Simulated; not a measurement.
# AlSiH (triplet): one geometry, many settings at distance Si1–Al2 = 6.404 Å, part 2 of 2

Gaussian basis; the settings change from run to run.

## (8) CASSCF(4,7)/6-31G*

File in.yaml:

```yaml
crystal:
  periodic: [false, false, false]
  atoms:
    - {symbol: Si, position_ang: [0.000000, 0.000000, 4.802289]}
    - {symbol: Al, position_ang: [0.000000, 0.000000, -1.601711]}
    - {symbol: H, position_ang: [0.000000, 0.000000, -3.200577]}
basis:
  gaussian: {orbitals: "6-31G*"}
magnetization: {spin_polarized: false, initial_magnetization: 2}
hamiltonian: {pseudopotentials: {relativity: scalar}}
correlation: {active_space: {window: {electrons: 4, orbitals: 7}}}
accuracy: high
```

The run is started by

```console
$ dft run in.yaml --threads 1 --pin off --events-out ev --progress --plain --max-ram 2393MiB
```

Output:

```text
Functional definition: HF
  name "HF"
  cite "Fock, Z. Phys. 61, 126 (1930) doi:10.1007/BF01340294"
  parent pbe
  exchange = exact_x
  correlation = 0
615 factors; integrals over basis functions are off by at most 7.0e-9 eV
mean field evaluation 1: about -14481.6157 eV, gradient 6.9e0 eV
mean field evaluation 2: about -14481.6248 eV, gradient 6.9e0 eV
mean field evaluation 4: about -14482.1097 eV, gradient 5.0e-1 eV
mean field evaluation 8: about -14482.1102 eV, gradient 1.4e-1 eV
mean field evaluation 16: about -14482.1107 eV, gradient 1.4e-8 eV
mean field evaluation 32: about -14482.1331 eV, gradient 6.3e-6 eV
mean field evaluation 64: about -14482.1315 eV, gradient 1.3e-1 eV
mean field -14482.13308363 eV, -532.2085744810 hartree, gradient 2.1e-8 eV, S^2 2.000000; 7 other end points of the search recorded, 0 dependent functions left out
reference -14482.13308363 eV, -532.2085744810 hartree; 15, 13 occupied and 25, 27 virtual orbitals, 615 factors
state -14483.06852339 eV, -532.2429512581 hartree
Total energy: -14483.06852339 eV, -532.2429512581 hartree
Relativity: scalar
```

Run time: 3.6 s. Hardware: 1 thread of Arm Neoverse V1, shared host.

From the report: 441 determinants; active occupations 1.88, 1.00, 1.00, 0.05, 0.05, 0.01, 0.00.

## (9) HF/6-31G

File in.yaml:

```yaml
crystal:
  periodic: [false, false, false]
  atoms:
    - {symbol: Si, position_ang: [0.000000, 0.000000, 4.802289]}
    - {symbol: Al, position_ang: [0.000000, 0.000000, -1.601711]}
    - {symbol: H, position_ang: [0.000000, 0.000000, -3.200577]}
basis:
  gaussian: {orbitals: 6-31G}
magnetization: {spin_polarized: true, initial_magnetization: 2}
hamiltonian: {xc: hf}
scf: {lower_state_search: full}
output: {forces: true, orbitals: {seedname: orbitals}}
```

Same command.

Output:

```text
Functional definition: HF
  name "HF"
  cite "Fock, Z. Phys. 61, 126 (1930) doi:10.1007/BF01340294"
  parent pbe
  exchange = exact_x
  correlation = 0
310 factors; integrals over basis functions are off by at most 2.9e-4 eV
mean field evaluation 1: about -14455.7916 eV, gradient 4.5e0 eV
mean field evaluation 2: about -14455.7923 eV, gradient 4.5e0 eV
mean field evaluation 4: about -14456.1329 eV, gradient 3.4e-1 eV
mean field evaluation 8: about -14456.1364 eV, gradient 2.0e-3 eV
mean field evaluation 16: about -14456.1376 eV, gradient 3.6e-2 eV
mean field evaluation 32: about -14456.1378 eV, gradient 1.1e-3 eV
mean field evaluation 64: about -14456.1377 eV, gradient 2.4e-6 eV
mean field evaluation 96: about -14456.1364 eV, gradient 1.5e-6 eV
mean field evaluation 128: about -14449.3358 eV, gradient 8.2e0 eV
mean field evaluation 160: about -14456.1375 eV, gradient 1.3e-2 eV
mean field evaluation 192: about -14456.1604 eV, gradient 1.3e-6 eV
mean field evaluation 224: about -14456.1364 eV, gradient 4.3e-4 eV
mean field -14456.16095396 eV, -531.2541163203 hartree, gradient 1.4e-8 eV, S^2 2.033887; 11 other end points of the search recorded, 0 dependent functions left out
the calculation of the forces begins
reference -14456.16095396 eV, -531.2541163203 hartree; 15, 13 occupied and 13, 15 virtual orbitals, 310 factors
Total energy: -14456.16095396 eV, -531.2541163203 hartree
Atom 0 at     0.000000     0.000000     4.802289 Å, force    -0.000006     0.000000    -0.012555 eV/Å
Atom 1 at     0.000000     0.000000    -1.601711 Å, force     0.000028     0.000000     1.012317 eV/Å
Atom 2 at     0.000000     0.000000    -3.200577 Å, force    -0.000022     0.000000    -0.999762 eV/Å
Dipole moment:     0.000008    -0.000000    -0.159304 e Å
```

Run time: 0.96 s. Hardware: 1 thread of Arm Neoverse V1, shared host.

From the report: ⟨S²⟩ of the determinant 2.034 (pure triplet: 2.00).

## (10) BCCD(T) on ROHF/6-31G*

File in.yaml:

```yaml
crystal:
  periodic: [false, false, false]
  atoms:
    - {symbol: Si, position_ang: [0.000000, 0.000000, 4.802289]}
    - {symbol: Al, position_ang: [0.000000, 0.000000, -1.601711]}
    - {symbol: H, position_ang: [0.000000, 0.000000, -3.200577]}
basis:
  gaussian: {orbitals: "6-31G*"}
magnetization: {spin_polarized: false, initial_magnetization: 2}
correlation: {method: bccd_t, electrons: outside_noble_gas}
output: {forces: true}
```

The command is unchanged.

Output:

```text
Functional definition: HF
  name "HF"
  cite "Fock, Z. Phys. 61, 126 (1930) doi:10.1007/BF01340294"
  parent pbe
  exchange = exact_x
  correlation = 0
362 factors; integrals over basis functions are off by at most 6.8e-4 eV
mean field evaluation 1: about -14456.0002 eV, gradient 6.9e0 eV
mean field evaluation 2: about -14456.0049 eV, gradient 6.9e0 eV
mean field evaluation 4: about -14456.4881 eV, gradient 4.9e-1 eV
mean field evaluation 8: about -14456.4898 eV, gradient 1.5e-1 eV
mean field evaluation 16: about -14456.4922 eV, gradient 1.1e-1 eV
mean field evaluation 32: about -14456.4518 eV, gradient 2.0e0 eV
mean field evaluation 64: about -14456.5112 eV, gradient 1.4e-1 eV
mean field evaluation 96: about -14456.1302 eV, gradient 4.3e0 eV
mean field evaluation 128: about -14453.6739 eV, gradient 6.6e-1 eV
mean field evaluation 160: about -14452.8750 eV, gradient 6.3e0 eV
mean field evaluation 192: about -14453.6999 eV, gradient 1.4e-1 eV
mean field evaluation 224: about -14453.6872 eV, gradient 6.5e-2 eV
mean field evaluation 256: about -14453.6811 eV, gradient 8.5e-4 eV
mean field evaluation 288: about -14456.5128 eV, gradient 2.3e-4 eV
mean field evaluation 320: about -14453.6811 eV, gradient 2.7e-3 eV
mean field evaluation 352: about -14453.7009 eV, gradient 2.0e-4 eV
mean field evaluation 384: about -14453.6874 eV, gradient 4.4e-5 eV
mean field -14456.51281552 eV, -531.2670469942 hartree, gradient 1.7e-8 eV, S^2 2.000000; 11 other end points of the search recorded, 0 dependent functions left out
mean field evaluation 416: about -14456.5889 eV, gradient 2.8e-1 eV
mean field evaluation 448: about -14456.5898 eV, gradient 9.5e-3 eV
mean field evaluation 480: about -14456.5651 eV, gradient 7.2e-2 eV
mean field evaluation 512: about -14456.5094 eV, gradient 2.6e0 eV
mean field evaluation 544: about -14456.5737 eV, gradient 7.6e-2 eV
mean field evaluation 576: about -14456.5862 eV, gradient 3.1e-1 eV
determinant -14456.51281552 eV, -531.2670469942 hartree, with singles and doubles -14459.77484061 eV, -531.3869242052 hartree
determinant -14456.49030105 eV, -531.2662196025 hartree, with singles and doubles -14459.75770553 eV, -531.3862945026 hartree
determinant -14453.70094212 eV, -531.1637125526 hartree, with singles and doubles -14456.84453297 eV, -531.2792373854 hartree
determinant -14453.68735160 eV, -531.1632131102 hartree, with singles and doubles -14456.83379043 eV, -531.2788426044 hartree
determinant -14453.68113825 eV, -531.1629847738 hartree, with singles and doubles -14456.82917301 eV, -531.2786729173 hartree
determinant -14456.51281552 eV, -531.2670469942 hartree, with singles and doubles -14459.77458342 eV, -531.3869147535 hartree
determinant -14456.49030105 eV, -531.2662196025 hartree, with singles and doubles -14459.75772072 eV, -531.3862950607 hartree
10 core orbitals not correlated: weight in the atoms' cores, before any rotation towards them, 1.000 or more for the frozen orbitals, at most 0.000 for the correlated occupied ones
reference -14456.51281552 eV, -531.2670469942 hartree; 5, 3 occupied and 25, 27 virtual orbitals, 362 factors
second order -2.25132878 eV of doubles, -0.04601320 eV of singles
cycle   1  -3.26324276 eV  change   -1.5e-3 eV  update   2.8e-3
cycle   2  -3.26152522 eV  change    1.7e-3 eV  update   6.3e-4
cycle   3  -3.26107204 eV  change    4.5e-4 eV  update   1.5e-4
cycle   4  -3.26107474 eV  change   -2.7e-6 eV  update   3.3e-5
cycle   5  -3.26107725 eV  change   -2.5e-6 eV  update   1.1e-5
cycle   6  -3.26107754 eV  change   -2.9e-7 eV  update   6.1e-6
cycle   7  -3.26107837 eV  change   -8.3e-7 eV  update   3.8e-6
cycle   8  -3.26107961 eV  change   -1.2e-6 eV  update   2.1e-6
cycle   9  -3.26107978 eV  change   -1.8e-7 eV  update   1.2e-6
cycle  10  -3.26107963 eV  change    1.5e-7 eV  update   6.6e-7
cycle  11  -3.26107937 eV  change    2.7e-7 eV  update   2.5e-7
cycle  12  -3.26107928 eV  change    8.9e-8 eV  update   8.9e-8
cycle  13  -3.26107928 eV  change   -4.9e-9 eV  update   5.0e-8
cycle  14  -3.26107929 eV  change   -4.5e-9 eV  update   2.6e-8
cycle  15  -3.26107928 eV  change    5.0e-9 eV  update   2.1e-8
cycle  16  -3.26107928 eV  change   -1.1e-9 eV  update   1.3e-8
cycle  17  -3.26107929 eV  change   -1.7e-9 eV  update   1.3e-8
cycle  18  -3.26107929 eV  change  -2.0e-11 eV  update   9.4e-9
perturbative correction -0.04688781 eV, -0.0017230951 hartree
the calculation of the forces begins
Total energy: -14459.82078262 eV, -531.3886125426 hartree
Atom 0 at     0.000000     0.000000     4.802289 Å, force    -0.000000     0.000000    -0.011544 eV/Å
Atom 1 at     0.000000     0.000000    -1.601711 Å, force     0.000000    -0.000000     0.840591 eV/Å
Atom 2 at     0.000000     0.000000    -3.200577 Å, force    -0.000000    -0.000000    -0.829047 eV/Å
Dipole moment:    -0.000000     0.000000    -0.104640 e Å
```

Run time: 6.5 s. Hardware: 1 thread of Arm Neoverse V1, shared host.

From the report: correlation -3.3080 eV; largest double amplitude 0.10.

## (11) The runs in one table

Where basis and cores are those of an earlier FCI/6-31G run (-14458.0511 eV), and the state is the same kind, the miss against it is given.

| level | correlated | functions | energy (eV) | from FCI (meV) | time |
| --- | --- | --- | --- | --- | --- |
| CCSDT(Q) on UHF/STO-3G | outside noble gas | 19 | -14286.5323 |  | 1.8 s |
| HF/aug-cc-pVDZ |  | 63 | -14457.4420 |  | 1.9 s |
| HF/def2-SVPD |  | 56 | -14452.7268 |  | 0.99 s |
| CASCI(6,5)/def2-SVP |  | 41 | -14452.5873 |  | 0.66 s |
| HF/def2-mTZVP |  | 47 | -14457.3806 |  | 0.21 s |
| CCSD(T) on ROHF/6-31G | all | 28 | -14458.2234 |  | 0.93 s |
| CASSCF(4,7)/6-31G* (relativity set) |  | 40 | -14483.0685 |  | 3.6 s |
| HF/6-31G |  | 28 | -14456.1610 | 1890.1 | 0.96 s |
| BCCD(T) on ROHF/6-31G* | outside noble gas | 40 | -14459.8208 |  | 6.5 s |

## (12) Summary of results

The summary covers parts 1 to 2.

| quantity | value |
| --- | --- |
| runs | 9 |
| quickest | HF/def2-mTZVP, 0.21 s |
| slowest | BCCD(T) on ROHF/6-31G*, 6.5 s |

In words: Total energies in different bases, with other cores or another treatment of relativity can't be set against each other. BCCD(T) on ROHF/6-31G* took 31 times as long as HF/def2-mTZVP; the jobs differ in more than the method. Hartree-Fock, CASSCF and CASCI lack dynamic correlation by design.
